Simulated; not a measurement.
**AlSiH5 (singlet): PBE-QIDH, RKS PBE0, RPA-PBE over a scan of the distance Al1–H4 along a hydrogen transfer, cc-pVDZ**

How well do these functionals follow the top wave-function level for AlSiH5 (singlet) over a scan of the distance Al1–H4 along a hydrogen transfer?

Method: cc-pVDZ, all electrons in the functionals, frozen cores in the correlation of double hybrids and RPA; program: unnamed code, Gaussian basis.

The runs, in order: PBE-QIDH, RKS PBE0, RPA-PBE, at 1.475 Å; 1.586 Å; 1.714 Å; 1.842 Å; 1.970 Å; 2.098 Å; 2.226 Å; 2.354 Å; 2.482 Å.

7 further runs of the same task are left out: 1 for a known fault of the program, 6 that didn't finish.

## 1. What is computed

The geometry derives from fragments relaxed apart (PBE0/def2-TZVP) and kept rigid, so it is no stationary point. A hydrogen atom is moved between rigid fragments.

7 atoms, charge 0, spin multiplicity 1.

Atoms are counted from 1 here; the program's logs count them from 0.

Bond lengths: Al1–H2 1.586 Å, Al1–H3 1.586 Å, Al1–H4 1.970 Å, Si5–H6 1.526 Å, Si5–H7 1.526 Å. Angles: H2–Al1–H3 120.0°, H2–Al1–H4 120.0°, H3–Al1–H4 120.0°, H6–Si5–H7 91.2°.

Geometry (Å):

```
Al   -1.9911    0.0293    0.0000
H    -2.7840    1.4027    0.0000
H    -2.7840   -1.3441    0.0000
H    -0.0211    0.0293    0.0000
Si    1.9309    0.0293    0.0000
H     2.5431   -0.8450    1.0900
H     2.5431   -0.8450   -1.0900
```

No dispersion term is added.

The geometry shown and the zero of energy belong to the point 1.970 Å. The yardstick, RCCSDT(Q), and other wave-function levels (R restricted, U unrestricted, valence and pair active spaces) come from earlier runs.

## 2. PBE-QIDH, 1.475 Å

The input, in.yaml:

```yaml
crystal:
  periodic: [false, false, false]
  atoms:
    - {symbol: Al, position_ang: [-1.982805, 0.029322, 0.000000]}
    - {symbol: H, position_ang: [-2.775729, 1.402706, 0.000000]}
    - {symbol: H, position_ang: [-2.775729, -1.344062, 0.000000]}
    - {symbol: H, position_ang: [-0.507805, 0.029322, 0.000000]}
    - {symbol: Si, position_ang: [1.939195, 0.029322, 0.000000]}
    - {symbol: H, position_ang: [2.551375, -0.844962, 1.090012]}
    - {symbol: H, position_ang: [2.551375, -0.844962, -1.090012]}
basis:
  gaussian: {orbitals: cc-pVDZ}
magnetization: {spin_polarized: true, initial_magnetization: 0}
hamiltonian: {xc: {name: PBE-QIDH}}
correlation: {electrons: outside_noble_gas}
```

Run with:

```console
$ dft run in.yaml --threads 1 --pin off --events-out ev --progress --plain --max-ram 2393MiB
```

What it wrote (excerpt; [...] marks lines left out):

```text
Functional definition: PBE-QIDH
  name "PBE-QIDH"
  cite "Brémond, Sancho-García, Pérez-Jiménez & Adamo, J. Chem. Phys. 141, 031101 (2014) doi:10.1063/1.4890314"
  cite "Perdew, Burke & Ernzerhof, Phys. Rev. Lett. 77, 3865 (1996) doi:10.1103/PhysRevLett.77.3865"
[...]
579 factors; integrals over basis functions are off by at most 1.1e-3 eV
[...]
mean field -14538.71578330 eV, -534.2879503407 hartree, gradient 5.0e-6 eV, S^2 0.083743; 3 other end points of the search recorded, 0 dependent functions left out
10 core orbitals not correlated: weight in the atoms' cores, before any rotation towards them, 1.000 or more for the frozen orbitals, at most 0.000 for the correlated occupied ones
reference -14538.71579764 eV, -534.2879508677 hartree; 6, 6 occupied and 45, 45 virtual orbitals, 579 factors
second order -5.25340649 eV of doubles, -0.00000000 eV of singles
Total energy: -14540.46693314 eV, -534.3523039103 hartree
```

Wall time 3.9 s (1 thread of AMD EPYC 9B14, shared host).

From the report: ⟨S²⟩ of the determinant 0.084 (pure singlet: 0.00).

## 3. PBE-QIDH, 1.586 Å

The input, in.yaml:

```yaml
crystal:
  periodic: [false, false, false]
  atoms:
    - {symbol: Al, position_ang: [-1.984664, 0.029322, 0.000000]}
    - {symbol: H, position_ang: [-2.777588, 1.402706, 0.000000]}
    - {symbol: H, position_ang: [-2.777588, -1.344062, 0.000000]}
    - {symbol: H, position_ang: [-0.398817, 0.029322, 0.000000]}
    - {symbol: Si, position_ang: [1.937336, 0.029322, 0.000000]}
    - {symbol: H, position_ang: [2.549516, -0.844962, 1.090012]}
    - {symbol: H, position_ang: [2.549516, -0.844962, -1.090012]}
basis:
  gaussian: {orbitals: cc-pVDZ}
magnetization: {spin_polarized: true, initial_magnetization: 0}
hamiltonian: {xc: {name: PBE-QIDH}}
correlation: {electrons: outside_noble_gas}
```

The command is unchanged.

What it wrote (excerpt; [...] marks lines left out):

```text
Functional definition: PBE-QIDH
  name "PBE-QIDH"
  cite "Brémond, Sancho-García, Pérez-Jiménez & Adamo, J. Chem. Phys. 141, 031101 (2014) doi:10.1063/1.4890314"
  cite "Perdew, Burke & Ernzerhof, Phys. Rev. Lett. 77, 3865 (1996) doi:10.1103/PhysRevLett.77.3865"
[...]
579 factors; integrals over basis functions are off by at most 1.1e-3 eV
[...]
mean field -14538.81898798 eV, -534.2917430428 hartree, gradient 2.0e-6 eV, S^2 0.061898; 3 other end points of the search recorded, 0 dependent functions left out
10 core orbitals not correlated: weight in the atoms' cores, before any rotation towards them, 1.000 or more for the frozen orbitals, at most 0.000 for the correlated occupied ones
reference -14538.81900230 eV, -534.2917435692 hartree; 6, 6 occupied and 45, 45 virtual orbitals, 579 factors
second order -5.30109702 eV of doubles, -0.00000000 eV of singles
Total energy: -14540.58603464 eV, -534.3566808100 hartree
```

Wall time 4.1 s (1 thread of AMD EPYC 9B14, shared host).

From the report: ⟨S²⟩ of the determinant 0.062 (pure singlet: 0.00).

## 4. PBE-QIDH, 1.714 Å

The input, in.yaml:

```yaml
crystal:
  periodic: [false, false, false]
  atoms:
    - {symbol: Al, position_ang: [-1.986813, 0.029322, 0.000000]}
    - {symbol: H, position_ang: [-2.779737, 1.402706, 0.000000]}
    - {symbol: H, position_ang: [-2.779737, -1.344062, 0.000000]}
    - {symbol: H, position_ang: [-0.272813, 0.029322, 0.000000]}
    - {symbol: Si, position_ang: [1.935187, 0.029322, 0.000000]}
    - {symbol: H, position_ang: [2.547367, -0.844962, 1.090012]}
    - {symbol: H, position_ang: [2.547367, -0.844962, -1.090012]}
basis:
  gaussian: {orbitals: cc-pVDZ}
magnetization: {spin_polarized: true, initial_magnetization: 0}
hamiltonian: {xc: {name: PBE-QIDH}}
correlation: {electrons: outside_noble_gas}
```

Launched as before.

What it wrote (excerpt; [...] marks lines left out):

```text
Functional definition: PBE-QIDH
  name "PBE-QIDH"
  cite "Brémond, Sancho-García, Pérez-Jiménez & Adamo, J. Chem. Phys. 141, 031101 (2014) doi:10.1063/1.4890314"
  cite "Perdew, Burke & Ernzerhof, Phys. Rev. Lett. 77, 3865 (1996) doi:10.1103/PhysRevLett.77.3865"
[...]
579 factors; integrals over basis functions are off by at most 1.4e-3 eV
[...]
mean field -14538.75113302 eV, -534.2892494192 hartree, gradient 2.2e-6 eV, S^2 0.052009; 3 other end points of the search recorded, 0 dependent functions left out
10 core orbitals not correlated: weight in the atoms' cores, before any rotation towards them, 1.000 or more for the frozen orbitals, at most 0.000 for the correlated occupied ones
reference -14538.75114734 eV, -534.2892499452 hartree; 6, 6 occupied and 45, 45 virtual orbitals, 579 factors
second order -5.36187623 eV of doubles, -0.00000000 eV of singles
Total energy: -14540.53843941 eV, -534.3549317175 hartree
```

It took 4.1 s on 1 thread of AMD EPYC 9B14, shared host.

From the report: ⟨S²⟩ of the determinant 0.052 (pure singlet: 0.00).

## 5. PBE-QIDH, 1.842 Å

The input, in.yaml:

```yaml
crystal:
  periodic: [false, false, false]
  atoms:
    - {symbol: Al, position_ang: [-1.988960, 0.029322, 0.000000]}
    - {symbol: H, position_ang: [-2.781883, 1.402706, 0.000000]}
    - {symbol: H, position_ang: [-2.781884, -1.344062, 0.000000]}
    - {symbol: H, position_ang: [-0.146960, 0.029322, 0.000000]}
    - {symbol: Si, position_ang: [1.933040, 0.029322, 0.000000]}
    - {symbol: H, position_ang: [2.545221, -0.844962, 1.090012]}
    - {symbol: H, position_ang: [2.545221, -0.844962, -1.090012]}
basis:
  gaussian: {orbitals: cc-pVDZ}
magnetization: {spin_polarized: true, initial_magnetization: 0}
hamiltonian: {xc: {name: PBE-QIDH}}
correlation: {electrons: outside_noble_gas}
```

The command is unchanged.

What it wrote (excerpt; [...] marks lines left out):

```text
Functional definition: PBE-QIDH
  name "PBE-QIDH"
  cite "Brémond, Sancho-García, Pérez-Jiménez & Adamo, J. Chem. Phys. 141, 031101 (2014) doi:10.1063/1.4890314"
  cite "Perdew, Burke & Ernzerhof, Phys. Rev. Lett. 77, 3865 (1996) doi:10.1103/PhysRevLett.77.3865"
[...]
579 factors; integrals over basis functions are off by at most 1.6e-3 eV
[...]
mean field -14538.57836251 eV, -534.2829002199 hartree, gradient 1.2e-6 eV, S^2 0.098523; 4 other end points of the search recorded, 0 dependent functions left out
10 core orbitals not correlated: weight in the atoms' cores, before any rotation towards them, 1.000 or more for the frozen orbitals, at most 0.000 for the correlated occupied ones
reference -14538.57837684 eV, -534.2829007465 hartree; 6, 6 occupied and 45, 45 virtual orbitals, 579 factors
second order -5.40358138 eV of doubles, -0.00000000 eV of singles
Total energy: -14540.37957064 eV, -534.3490933976 hartree
```

Run time: 3.5 s. Hardware: 1 thread of AMD EPYC 9B14, shared host.

From the report: ⟨S²⟩ of the determinant 0.099 (pure singlet: 0.00).

## 6. PBE-QIDH, 1.970 Å

The input, in.yaml:

```yaml
crystal:
  periodic: [false, false, false]
  atoms:
    - {symbol: Al, position_ang: [-1.991106, 0.029322, 0.000000]}
    - {symbol: H, position_ang: [-2.784030, 1.402706, 0.000000]}
    - {symbol: H, position_ang: [-2.784030, -1.344062, 0.000000]}
    - {symbol: H, position_ang: [-0.021106, 0.029322, 0.000000]}
    - {symbol: Si, position_ang: [1.930894, 0.029322, 0.000000]}
    - {symbol: H, position_ang: [2.543074, -0.844962, 1.090012]}
    - {symbol: H, position_ang: [2.543074, -0.844962, -1.090012]}
basis:
  gaussian: {orbitals: cc-pVDZ}
magnetization: {spin_polarized: true, initial_magnetization: 0}
hamiltonian: {xc: {name: PBE-QIDH}}
correlation: {electrons: outside_noble_gas}
```

Launched as before.

What it wrote (excerpt; [...] marks lines left out):

```text
Functional definition: PBE-QIDH
  name "PBE-QIDH"
  cite "Brémond, Sancho-García, Pérez-Jiménez & Adamo, J. Chem. Phys. 141, 031101 (2014) doi:10.1063/1.4890314"
  cite "Perdew, Burke & Ernzerhof, Phys. Rev. Lett. 77, 3865 (1996) doi:10.1103/PhysRevLett.77.3865"
[...]
580 factors; integrals over basis functions are off by at most 1.7e-3 eV
[...]
mean field -14538.38409538 eV, -534.2757610344 hartree, gradient 9.0e-6 eV, S^2 0.257647; 3 other end points of the search recorded, 0 dependent functions left out
10 core orbitals not correlated: weight in the atoms' cores, before any rotation towards them, 1.000 or more for the frozen orbitals, at most 0.000 for the correlated occupied ones
reference -14538.38410978 eV, -534.2757615638 hartree; 6, 6 occupied and 45, 45 virtual orbitals, 580 factors
second order -5.38506796 eV of doubles, -0.00000000 eV of singles
Total energy: -14540.17913244 eV, -534.3417274296 hartree
```

Wall time 3.3 s (1 thread of AMD EPYC 9B14, shared host).

From the report: ⟨S²⟩ of the determinant 0.258 (pure singlet: 0.00).

## 7. PBE-QIDH, 2.098 Å

The input, in.yaml:

```yaml
crystal:
  periodic: [false, false, false]
  atoms:
    - {symbol: Al, position_ang: [-1.993253, 0.029322, 0.000000]}
    - {symbol: H, position_ang: [-2.786176, 1.402706, 0.000000]}
    - {symbol: H, position_ang: [-2.786177, -1.344062, 0.000000]}
    - {symbol: H, position_ang: [0.104747, 0.029322, 0.000000]}
    - {symbol: Si, position_ang: [1.928747, 0.029322, 0.000000]}
    - {symbol: H, position_ang: [2.540928, -0.844962, 1.090012]}
    - {symbol: H, position_ang: [2.540928, -0.844962, -1.090012]}
basis:
  gaussian: {orbitals: cc-pVDZ}
magnetization: {spin_polarized: true, initial_magnetization: 0}
hamiltonian: {xc: {name: PBE-QIDH}}
correlation: {electrons: outside_noble_gas}
```

Same command.

What it wrote (excerpt; [...] marks lines left out):

```text
Functional definition: PBE-QIDH
  name "PBE-QIDH"
  cite "Brémond, Sancho-García, Pérez-Jiménez & Adamo, J. Chem. Phys. 141, 031101 (2014) doi:10.1063/1.4890314"
  cite "Perdew, Burke & Ernzerhof, Phys. Rev. Lett. 77, 3865 (1996) doi:10.1103/PhysRevLett.77.3865"
[...]
581 factors; integrals over basis functions are off by at most 1.6e-3 eV
[...]
mean field -14538.26025852 eV, -534.2712101138 hartree, gradient 2.4e-6 eV, S^2 0.508462; 4 other end points of the search recorded, 0 dependent functions left out
10 core orbitals not correlated: weight in the atoms' cores, before any rotation towards them, 1.000 or more for the frozen orbitals, at most 0.000 for the correlated occupied ones
reference -14538.26027307 eV, -534.2712106484 hartree; 6, 6 occupied and 45, 45 virtual orbitals, 581 factors
second order -5.28959355 eV of doubles, -0.00000000 eV of singles
Total energy: -14540.02347091 eV, -534.3360069742 hartree
```

It took 4.5 s on 1 thread of AMD EPYC 9B14, shared host.

From the report: ⟨S²⟩ of the determinant 0.508 (pure singlet: 0.00). The determinant is far from a pure spin state, so its energy mixes those of several spin states (harmless only where they are near-degenerate, as at dissociation).

From 1.970 Å: +0.156 eV.

## 8. PBE-QIDH, 2.226 Å

The input, in.yaml:

```yaml
crystal:
  periodic: [false, false, false]
  atoms:
    - {symbol: Al, position_ang: [-1.995399, 0.029322, 0.000000]}
    - {symbol: H, position_ang: [-2.788322, 1.402706, 0.000000]}
    - {symbol: H, position_ang: [-2.788323, -1.344062, 0.000000]}
    - {symbol: H, position_ang: [0.230601, 0.029322, 0.000000]}
    - {symbol: Si, position_ang: [1.926601, 0.029322, 0.000000]}
    - {symbol: H, position_ang: [2.538781, -0.844962, 1.090012]}
    - {symbol: H, position_ang: [2.538781, -0.844962, -1.090012]}
basis:
  gaussian: {orbitals: cc-pVDZ}
magnetization: {spin_polarized: true, initial_magnetization: 0}
hamiltonian: {xc: {name: PBE-QIDH}}
correlation: {electrons: outside_noble_gas}
```

Launched as before.

What it wrote (excerpt; [...] marks lines left out):

```text
Functional definition: PBE-QIDH
  name "PBE-QIDH"
  cite "Brémond, Sancho-García, Pérez-Jiménez & Adamo, J. Chem. Phys. 141, 031101 (2014) doi:10.1063/1.4890314"
  cite "Perdew, Burke & Ernzerhof, Phys. Rev. Lett. 77, 3865 (1996) doi:10.1103/PhysRevLett.77.3865"
[...]
578 factors; integrals over basis functions are off by at most 1.4e-3 eV
[...]
mean field -14538.26122804 eV, -534.2712457430 hartree, gradient 2.6e-6 eV, S^2 0.727621; 5 other end points of the search recorded, 0 dependent functions left out
10 core orbitals not correlated: weight in the atoms' cores, before any rotation towards them, 1.000 or more for the frozen orbitals, at most 0.000 for the correlated occupied ones
reference -14538.26124272 eV, -534.2712462825 hartree; 6, 6 occupied and 45, 45 virtual orbitals, 578 factors
second order -5.15877566 eV of doubles, -0.00000000 eV of singles
Total energy: -14539.98083461 eV, -534.3344401188 hartree
```

Wall time 4.6 s (1 thread of AMD EPYC 9B14, shared host).

From the report: ⟨S²⟩ of the determinant 0.728 (pure singlet: 0.00). The determinant is far from a pure spin state, so its energy mixes those of several spin states (harmless only where they are near-degenerate, as at dissociation).

From 1.970 Å: +0.198 eV.

## 9. PBE-QIDH, 2.354 Å

The input, in.yaml:

```yaml
crystal:
  periodic: [false, false, false]
  atoms:
    - {symbol: Al, position_ang: [-1.997546, 0.029322, 0.000000]}
    - {symbol: H, position_ang: [-2.790469, 1.402706, 0.000000]}
    - {symbol: H, position_ang: [-2.790469, -1.344062, 0.000000]}
    - {symbol: H, position_ang: [0.356454, 0.029322, 0.000000]}
    - {symbol: Si, position_ang: [1.924454, 0.029322, 0.000000]}
    - {symbol: H, position_ang: [2.536635, -0.844962, 1.090012]}
    - {symbol: H, position_ang: [2.536635, -0.844962, -1.090012]}
basis:
  gaussian: {orbitals: cc-pVDZ}
magnetization: {spin_polarized: true, initial_magnetization: 0}
hamiltonian: {xc: {name: PBE-QIDH}}
correlation: {electrons: outside_noble_gas}
```

Same command.

What it wrote (excerpt; [...] marks lines left out):

```text
Functional definition: PBE-QIDH
  name "PBE-QIDH"
  cite "Brémond, Sancho-García, Pérez-Jiménez & Adamo, J. Chem. Phys. 141, 031101 (2014) doi:10.1063/1.4890314"
  cite "Perdew, Burke & Ernzerhof, Phys. Rev. Lett. 77, 3865 (1996) doi:10.1103/PhysRevLett.77.3865"
[...]
578 factors; integrals over basis functions are off by at most 1.2e-3 eV
[...]
mean field -14538.32161410 eV, -534.2734648899 hartree, gradient 1.3e-6 eV, S^2 0.857805; 5 other end points of the search recorded, 0 dependent functions left out
10 core orbitals not correlated: weight in the atoms' cores, before any rotation towards them, 1.000 or more for the frozen orbitals, at most 0.000 for the correlated occupied ones
reference -14538.32162885 eV, -534.2734654319 hartree; 6, 6 occupied and 45, 45 virtual orbitals, 578 factors
second order -5.03734547 eV of doubles, -0.00000000 eV of singles
Total energy: -14540.00074401 eV, -534.3351717757 hartree
```

Run time: 4.6 s. Hardware: 1 thread of AMD EPYC 9B14, shared host.

From the report: ⟨S²⟩ of the determinant 0.858 (pure singlet: 0.00). The determinant is far from a pure spin state, so its energy mixes those of several spin states (harmless only where they are near-degenerate, as at dissociation).

From 1.970 Å: +0.178 eV.

(Continued in part 2 of 3.)
